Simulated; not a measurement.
# AlP2H (triplet): wB97X-V, wB97M-V, B2PLYP, RPA-PBE over vertical spin and charge gaps and displaced geometries, cc-pVDZ, part 2 of 3

Gaussian basis; cc-pVDZ, all electrons in the functionals, frozen cores in the correlation of double hybrids and RPA. Earlier steps stand in the parts before.

### Step 9. wB97M-V, charge 1, quartet

File in.yaml:

```yaml
crystal:
  periodic: [false, false, false]
  atoms:
    - {symbol: P, position_ang: [0.000007, -0.304246, 2.733079]}
    - {symbol: Al, position_ang: [-0.000015, -0.348696, 0.492088]}
    - {symbol: P, position_ang: [0.000008, -0.387284, -1.698244]}
    - {symbol: H, position_ang: [0.000000, 1.040227, -1.526924]}
basis:
  gaussian: {orbitals: cc-pVDZ}
total_charge: 1
magnetization: {spin_polarized: true, initial_magnetization: 3}
hamiltonian: {xc: {name: wB97M-V}}
output: {orbitals: {seedname: orbitals}}
```

Started as:

```
> dft run in.yaml --threads 1 --pin off --events-out ev --progress --plain --max-ram 2393MiB
```

What it wrote, shortened:

```text
Functional definition: wB97M-V
  name "wB97M-V"
  cite "Mardirossian & Head-Gordon, J. Chem. Phys. 144, 214110 (2016) doi:10.1063/1.4952647"
  cite "Becke, J. Chem. Phys. 107, 8554 (1997) doi:10.1063/1.475007"
  cite "Vydrov & Van Voorhis, J. Chem. Phys. 133, 244103 (2010) doi:10.1063/1.3521275"
  # Of w^i u^j: cxij and so on, Table III.
[...]
  gx(w, u) = 1 - cx + cx01*u + cx10*w
[...]
612 factors; integrals over basis functions are off by at most 9.8e-4 eV
189 factors; integrals over basis functions are off by at most 1.9e-5 eV
[...]
mean field -25179.32367348 eV, -925.3230778417 hartree, gradient 5.4e-5 eV, S^2 3.754293; 2 other end points of the search recorded, 0 dependent functions left out
reference -25179.32371160 eV, -925.3230792427 hartree; 23, 20 occupied and 36, 39 virtual orbitals, 612 factors
Total energy: -25179.32371160 eV, -925.3230792427 hartree
```

Wall time 16 s (1 thread of Arm Neoverse V1, shared host); peak memory 0.27 GiB.

From the report: ⟨S²⟩ of the determinant 3.754 (pure quartet: 3.75).

From charge 0, triplet: +736.7 kJ/mol.

### Step 10. wB97M-V, displaced geometry v1

File in.yaml:

```yaml
crystal:
  periodic: [false, false, false]
  atoms:
    - {symbol: P, position_ang: [0.002344, -0.306091, 2.755300]}
    - {symbol: Al, position_ang: [0.001489, -0.366683, 0.503156]}
    - {symbol: P, position_ang: [0.049476, -0.345961, -1.729789]}
    - {symbol: H, position_ang: [-0.053309, 1.018735, -1.528667]}
basis:
  gaussian: {orbitals: cc-pVDZ}
magnetization: {spin_polarized: true, initial_magnetization: 2}
hamiltonian: {xc: {name: wB97M-V}}
output: {orbitals: {seedname: orbitals}}
```

Same command.

What it wrote, shortened:

```text
Functional definition: wB97M-V
  name "wB97M-V"
  cite "Mardirossian & Head-Gordon, J. Chem. Phys. 144, 214110 (2016) doi:10.1063/1.4952647"
  cite "Becke, J. Chem. Phys. 107, 8554 (1997) doi:10.1063/1.475007"
  cite "Vydrov & Van Voorhis, J. Chem. Phys. 133, 244103 (2010) doi:10.1063/1.3521275"
  # Of w^i u^j: cxij and so on, Table III.
[...]
  gx(w, u) = 1 - cx + cx01*u + cx10*w
[...]
612 factors; integrals over basis functions are off by at most 7.6e-4 eV
189 factors; integrals over basis functions are off by at most 1.9e-5 eV
[...]
mean field -25186.89325144 eV, -925.6012547009 hartree, gradient 1.5e-5 eV, S^2 2.050621; 6 other end points of the search recorded, 0 dependent functions left out
reference -25186.89328922 eV, -925.6012560893 hartree; 23, 21 occupied and 36, 38 virtual orbitals, 612 factors
Total energy: -25186.89328922 eV, -925.6012560893 hartree
```

It took 30 s on 1 thread of Arm Neoverse V1, shared host; peak memory 0.27 GiB.

From the report: ⟨S²⟩ of the determinant 2.051 (pure triplet: 2.00).

From charge 0, triplet: +6.3 kJ/mol.

### Step 11. wB97M-V, displaced geometry v2

File in.yaml:

```yaml
crystal:
  periodic: [false, false, false]
  atoms:
    - {symbol: P, position_ang: [0.064575, -0.280497, 2.723921]}
    - {symbol: Al, position_ang: [-0.100321, -0.316574, 0.494523]}
    - {symbol: P, position_ang: [-0.023677, -0.387585, -1.703989]}
    - {symbol: H, position_ang: [0.059423, 0.984656, -1.514455]}
basis:
  gaussian: {orbitals: cc-pVDZ}
magnetization: {spin_polarized: true, initial_magnetization: 2}
hamiltonian: {xc: {name: wB97M-V}}
output: {forces: true, orbitals: {seedname: orbitals}}
```

Launched as before.

What it wrote:

```text
Functional definition: wB97M-V
  name "wB97M-V"
  cite "Mardirossian & Head-Gordon, J. Chem. Phys. 144, 214110 (2016) doi:10.1063/1.4952647"
  cite "Becke, J. Chem. Phys. 107, 8554 (1997) doi:10.1063/1.475007"
  cite "Vydrov & Van Voorhis, J. Chem. Phys. 133, 244103 (2010) doi:10.1063/1.3521275"
  # Of w^i u^j: cxij and so on, Table III.
  parameter omega = 0.3/bohr
  parameter cx = 0.15
  parameter cx01 = 1.007
  parameter cx10 = 0.259
  parameter css00 = 0.443
  parameter css04 = -1.437
  parameter css10 = -4.535
  parameter css20 = -3.390
  parameter css43 = 4.278
  parameter cos00 = 1.000
  parameter cos10 = 1.358
  parameter cos20 = 2.924
  parameter cos21 = -8.812
  parameter cos60 = -1.390
  parameter cos61 = 9.142
  parameter b = 6.0
  parameter c = 0.01
  gx(w, u) = 1 - cx + cx01*u + cx10*w
  gss(w, u) = css00 + css04*u^4 + css10*w + css20*w^2 + css43*w^4*u^3
  gos(w, u) = cos00 + cos10*w + (cos20 + cos21*u)*w^2 + (cos60 + cos61*u)*w^6
  exchange = spin_sum(e_x_unif_sr(omega)*gx(b97_w, b97_u_x)) + cx*exact_x_sr(omega) + exact_x_lr(omega)
  correlation = spin_sum(e_c_pw_mod_same_spin*gss(b97_w, b97_u_same))
      + integral(e_c_pw_mod_opposite_spin*gos(b97_w_opposite, b97_u_opposite)) + vv10(b, c)
612 factors; integrals over basis functions are off by at most 7.8e-4 eV
189 factors; integrals over basis functions are off by at most 1.8e-5 eV
mean field evaluation 1: about -25185.5560 eV, gradient 1.1e1 eV
mean field evaluation 2: about -25185.6827 eV, gradient 1.2e1 eV
mean field evaluation 4: about -25186.8473 eV, gradient 6.9e-1 eV
mean field evaluation 8: about -25186.9058 eV, gradient 1.1e-1 eV
mean field evaluation 16: about -25186.9065 eV, gradient 4.9e-3 eV
mean field evaluation 32: about -25186.9065 eV, gradient 7.8e-5 eV
mean field -25186.90653438 eV, -925.6017428401 hartree, gradient 2.2e-5 eV, S^2 2.045406; 6 other end points of the search recorded, 0 dependent functions left out
the calculation of the forces begins
reference -25186.90657205 eV, -925.6017442246 hartree; 23, 21 occupied and 36, 38 virtual orbitals, 612 factors
Total energy: -25186.90657205 eV, -925.6017442246 hartree
Atom 0 at     0.064575    -0.280497     2.723921 Å, force    -0.007132     0.032582     0.452630 eV/Å
Atom 1 at    -0.100321    -0.316574     0.494523 Å, force     0.058563    -0.132503    -0.869730 eV/Å
Atom 2 at    -0.023677    -0.387585    -1.703989 Å, force    -0.141914    -1.278154     0.324228 eV/Å
Atom 3 at     0.059423     0.984656    -1.514455 Å, force     0.090482     1.378074     0.092871 eV/Å
Dipole moment:    -0.031508     0.086731     0.374383 e Å
```

It took 33 s on 1 thread of Arm Neoverse V1, shared host; peak memory 0.27 GiB.

From the report: ⟨S²⟩ of the determinant 2.045 (pure triplet: 2.00).

From charge 0, triplet: +5.1 kJ/mol.

### Step 12. B2PLYP, charge 0, triplet

File in.yaml:

```yaml
crystal:
  periodic: [false, false, false]
  atoms:
    - {symbol: P, position_ang: [0.000007, -0.304246, 2.733079]}
    - {symbol: Al, position_ang: [-0.000015, -0.348696, 0.492088]}
    - {symbol: P, position_ang: [0.000008, -0.387284, -1.698244]}
    - {symbol: H, position_ang: [0.000000, 1.040227, -1.526924]}
basis:
  gaussian: {orbitals: cc-pVDZ}
magnetization: {spin_polarized: true, initial_magnetization: 2}
hamiltonian: {xc: {name: B2PLYP}}
correlation: {electrons: outside_noble_gas}
```

The command is unchanged.

What it wrote, shortened:

```text
Functional definition: B2PLYP
  name "B2PLYP"
  cite "Grimme, J. Chem. Phys. 124, 034108 (2006) doi:10.1063/1.2148954"
  cite "Becke, Phys. Rev. A 38, 3098 (1988) doi:10.1103/PhysRevA.38.3098"
  cite "Lee, Yang & Parr, Phys. Rev. B 37, 785 (1988) doi:10.1103/PhysRevB.37.785"
[...]
612 factors; integrals over basis functions are off by at most 9.8e-4 eV
[...]
mean field -25175.82478898 eV, -925.1944962081 hartree, gradient 5.6e-6 eV, S^2 2.106068; 8 other end points of the search recorded, 0 dependent functions left out
15 core orbitals not correlated: weight in the atoms' cores, before any rotation towards them, 1.000 or more for the frozen orbitals, at most 0.000 for the correlated occupied ones
reference -25175.82493253 eV, -925.1945014833 hartree; 8, 6 occupied and 36, 38 virtual orbitals, 612 factors
second order -8.79755189 eV of doubles, -0.00000000 eV of singles
Total energy: -25178.20027154 eV, -925.2817935818 hartree
```

It took 10 s on 1 thread of Arm Neoverse V1, shared host.

From the report: ⟨S²⟩ of the determinant 2.106 (pure triplet: 2.00).

### Step 13. B2PLYP, charge 0, singlet

in.yaml: that of step 12 with these lines changed.

```diff
@@ -9,3 +9,3 @@
   gaussian: {orbitals: cc-pVDZ}
-magnetization: {spin_polarized: true, initial_magnetization: 2}
+magnetization: {spin_polarized: true, initial_magnetization: 0}
 hamiltonian: {xc: {name: B2PLYP}}
```

Launched as before.

What it wrote, shortened:

```text
Functional definition: B2PLYP
  name "B2PLYP"
  cite "Grimme, J. Chem. Phys. 124, 034108 (2006) doi:10.1063/1.2148954"
  cite "Becke, Phys. Rev. A 38, 3098 (1988) doi:10.1103/PhysRevA.38.3098"
  cite "Lee, Yang & Parr, Phys. Rev. B 37, 785 (1988) doi:10.1103/PhysRevB.37.785"
[...]
612 factors; integrals over basis functions are off by at most 9.8e-4 eV
[...]
mean field -25175.59271517 eV, -925.1859676530 hartree, gradient 2.7e-6 eV, S^2 1.102758; 12 other end points of the search recorded, 0 dependent functions left out
15 core orbitals not correlated: weight in the atoms' cores, before any rotation towards them, 1.000 or more for the frozen orbitals, at most 0.000 for the correlated occupied ones
reference -25175.59285839 eV, -925.1859729162 hartree; 7, 7 occupied and 37, 37 virtual orbitals, 612 factors
second order -8.82891170 eV of doubles, -0.00000000 eV of singles
Total energy: -25177.97666455 eV, -925.2735761768 hartree
```

Wall time 23 s (1 thread of Arm Neoverse V1, shared host).

From the report: ⟨S²⟩ of the determinant 1.103 (pure singlet: 0.00). The determinant is far from a pure spin state, so its energy mixes those of several spin states (harmless only where they are near-degenerate, as at dissociation).

From charge 0, triplet: +21.6 kJ/mol.

### Step 14. B2PLYP, charge 0, quintet

in.yaml: that of step 13 with these lines changed.

```diff
@@ -9,3 +9,3 @@
   gaussian: {orbitals: cc-pVDZ}
-magnetization: {spin_polarized: true, initial_magnetization: 0}
+magnetization: {spin_polarized: true, initial_magnetization: 4}
 hamiltonian: {xc: {name: B2PLYP}}
```

Same command.

What it wrote, shortened:

```text
Functional definition: B2PLYP
  name "B2PLYP"
  cite "Grimme, J. Chem. Phys. 124, 034108 (2006) doi:10.1063/1.2148954"
  cite "Becke, Phys. Rev. A 38, 3098 (1988) doi:10.1103/PhysRevA.38.3098"
  cite "Lee, Yang & Parr, Phys. Rev. B 37, 785 (1988) doi:10.1103/PhysRevB.37.785"
[...]
612 factors; integrals over basis functions are off by at most 9.8e-4 eV
[...]
mean field -25173.28641226 eV, -925.1012125842 hartree, gradient 2.1e-6 eV, S^2 6.013366; 6 other end points of the search recorded, 0 dependent functions left out
15 core orbitals not correlated: weight in the atoms' cores, before any rotation towards them, 1.000 or more for the frozen orbitals, at most 0.000 for the correlated occupied ones
reference -25173.28655514 eV, -925.1012178348 hartree; 9, 5 occupied and 35, 39 virtual orbitals, 612 factors
second order -7.54760548 eV of doubles, -0.00000000 eV of singles
Total energy: -25175.32440862 eV, -925.1761075688 hartree
```

Run time: 10 s. Hardware: 1 thread of Arm Neoverse V1, shared host.

From the report: ⟨S²⟩ of the determinant 6.013 (pure quintet: 6.00).

From charge 0, triplet: +277.5 kJ/mol.

### Step 15. B2PLYP, charge 1, doublet

in.yaml: that of step 14 with these lines changed.

```diff
@@ -9,3 +9,4 @@
   gaussian: {orbitals: cc-pVDZ}
-magnetization: {spin_polarized: true, initial_magnetization: 4}
+total_charge: 1
+magnetization: {spin_polarized: true, initial_magnetization: 1}
 hamiltonian: {xc: {name: B2PLYP}}
```

The command is unchanged.

What it wrote, shortened:

```text
Functional definition: B2PLYP
  name "B2PLYP"
  cite "Grimme, J. Chem. Phys. 124, 034108 (2006) doi:10.1063/1.2148954"
  cite "Becke, Phys. Rev. A 38, 3098 (1988) doi:10.1103/PhysRevA.38.3098"
  cite "Lee, Yang & Parr, Phys. Rev. B 37, 785 (1988) doi:10.1103/PhysRevB.37.785"
[...]
612 factors; integrals over basis functions are off by at most 9.8e-4 eV
[...]
mean field -25168.59865890 eV, -924.9289408255 hartree, gradient 3.7e-6 eV, S^2 1.737046; 7 other end points of the search recorded, 0 dependent functions left out
15 core orbitals not correlated: weight in the atoms' cores, before any rotation towards them, 1.000 or more for the frozen orbitals, at most 0.000 for the correlated occupied ones
reference -25168.59880495 eV, -924.9289461928 hartree; 7, 6 occupied and 37, 38 virtual orbitals, 612 factors
second order -7.33490848 eV of doubles, -0.00000000 eV of singles
Total energy: -25170.57923024 eV, -925.0017254799 hartree
```

It took 23 s on 1 thread of Arm Neoverse V1, shared host.

From the report: ⟨S²⟩ of the determinant 1.737 (pure doublet: 0.75). The determinant is far from a pure spin state, so its energy mixes those of several spin states (harmless only where they are near-degenerate, as at dissociation).

From charge 0, triplet: +735.3 kJ/mol.

### Step 16. B2PLYP, charge 1, quartet

in.yaml: that of step 15 with these lines changed.

```diff
@@ -10,3 +10,3 @@
 total_charge: 1
-magnetization: {spin_polarized: true, initial_magnetization: 1}
+magnetization: {spin_polarized: true, initial_magnetization: 3}
 hamiltonian: {xc: {name: B2PLYP}}
```

The command is unchanged.

What it wrote, shortened:

```text
Functional definition: B2PLYP
  name "B2PLYP"
  cite "Grimme, J. Chem. Phys. 124, 034108 (2006) doi:10.1063/1.2148954"
  cite "Becke, Phys. Rev. A 38, 3098 (1988) doi:10.1103/PhysRevA.38.3098"
  cite "Lee, Yang & Parr, Phys. Rev. B 37, 785 (1988) doi:10.1103/PhysRevB.37.785"
[...]
612 factors; integrals over basis functions are off by at most 9.8e-4 eV
[...]
mean field -25168.55173223 eV, -924.9272163022 hartree, gradient 7.2e-6 eV, S^2 3.761722; 2 other end points of the search recorded, 0 dependent functions left out
15 core orbitals not correlated: weight in the atoms' cores, before any rotation towards them, 1.000 or more for the frozen orbitals, at most 0.000 for the correlated occupied ones
reference -25168.55187938 eV, -924.9272217101 hartree; 8, 5 occupied and 36, 39 virtual orbitals, 612 factors
second order -7.27123622 eV of doubles, -0.00000000 eV of singles
Total energy: -25170.51511316 eV, -924.9993692208 hartree
```

Run time: 3.9 s. Hardware: 1 thread of Arm Neoverse V1, shared host.

From the report: ⟨S²⟩ of the determinant 3.762 (pure quartet: 3.75).

From charge 0, triplet: +741.5 kJ/mol.

### Step 17. B2PLYP, displaced geometry v1

File in.yaml:

```yaml
crystal:
  periodic: [false, false, false]
  atoms:
    - {symbol: P, position_ang: [0.002344, -0.306091, 2.755300]}
    - {symbol: Al, position_ang: [0.001489, -0.366683, 0.503156]}
    - {symbol: P, position_ang: [0.049476, -0.345961, -1.729789]}
    - {symbol: H, position_ang: [-0.053309, 1.018735, -1.528667]}
basis:
  gaussian: {orbitals: cc-pVDZ}
magnetization: {spin_polarized: true, initial_magnetization: 2}
hamiltonian: {xc: {name: B2PLYP}}
correlation: {electrons: outside_noble_gas}
```

Launched as before.

What it wrote, shortened:

```text
Functional definition: B2PLYP
  name "B2PLYP"
  cite "Grimme, J. Chem. Phys. 124, 034108 (2006) doi:10.1063/1.2148954"
  cite "Becke, Phys. Rev. A 38, 3098 (1988) doi:10.1103/PhysRevA.38.3098"
  cite "Lee, Yang & Parr, Phys. Rev. B 37, 785 (1988) doi:10.1103/PhysRevB.37.785"
[...]
612 factors; integrals over basis functions are off by at most 7.6e-4 eV
[...]
mean field -25175.78512578 eV, -925.1930386125 hartree, gradient 6.2e-6 eV, S^2 2.123724; 5 other end points of the search recorded, 0 dependent functions left out
15 core orbitals not correlated: weight in the atoms' cores, before any rotation towards them, 1.000 or more for the frozen orbitals, at most 0.000 for the correlated occupied ones
reference -25175.78526924 eV, -925.1930438843 hartree; 8, 6 occupied and 36, 38 virtual orbitals, 612 factors
second order -8.79246457 eV of doubles, -0.00000000 eV of singles
Total energy: -25178.15923467 eV, -925.2802855049 hartree
```

Wall time 7 s (1 thread of Arm Neoverse V1, shared host).

From the report: ⟨S²⟩ of the determinant 2.124 (pure triplet: 2.00).

From charge 0, triplet: +4.0 kJ/mol.

### Step 18. B2PLYP, displaced geometry v2

File in.yaml:

```yaml
crystal:
  periodic: [false, false, false]
  atoms:
    - {symbol: P, position_ang: [0.064575, -0.280497, 2.723921]}
    - {symbol: Al, position_ang: [-0.100321, -0.316574, 0.494523]}
    - {symbol: P, position_ang: [-0.023677, -0.387585, -1.703989]}
    - {symbol: H, position_ang: [0.059423, 0.984656, -1.514455]}
basis:
  gaussian: {orbitals: cc-pVDZ}
magnetization: {spin_polarized: true, initial_magnetization: 2}
hamiltonian: {xc: {name: B2PLYP}}
correlation: {electrons: outside_noble_gas}
```

The command is unchanged.

What it wrote, shortened:

```text
Functional definition: B2PLYP
  name "B2PLYP"
  cite "Grimme, J. Chem. Phys. 124, 034108 (2006) doi:10.1063/1.2148954"
  cite "Becke, Phys. Rev. A 38, 3098 (1988) doi:10.1103/PhysRevA.38.3098"
  cite "Lee, Yang & Parr, Phys. Rev. B 37, 785 (1988) doi:10.1103/PhysRevB.37.785"
[...]
612 factors; integrals over basis functions are off by at most 7.8e-4 eV
[...]
mean field -25175.77838130 eV, -925.1927907572 hartree, gradient 9.0e-6 eV, S^2 2.113914; 5 other end points of the search recorded, 0 dependent functions left out
15 core orbitals not correlated: weight in the atoms' cores, before any rotation towards them, 1.000 or more for the frozen orbitals, at most 0.000 for the correlated occupied ones
reference -25175.77852489 eV, -925.1927960342 hartree; 8, 6 occupied and 36, 38 virtual orbitals, 612 factors
second order -8.78894712 eV of doubles, -0.00000000 eV of singles
Total energy: -25178.15154062 eV, -925.2800027536 hartree
```

Run time: 7 s. Hardware: 1 thread of Arm Neoverse V1, shared host.

From the report: ⟨S²⟩ of the determinant 2.114 (pure triplet: 2.00).

From charge 0, triplet: +4.7 kJ/mol.

[end of part 2 of 3]
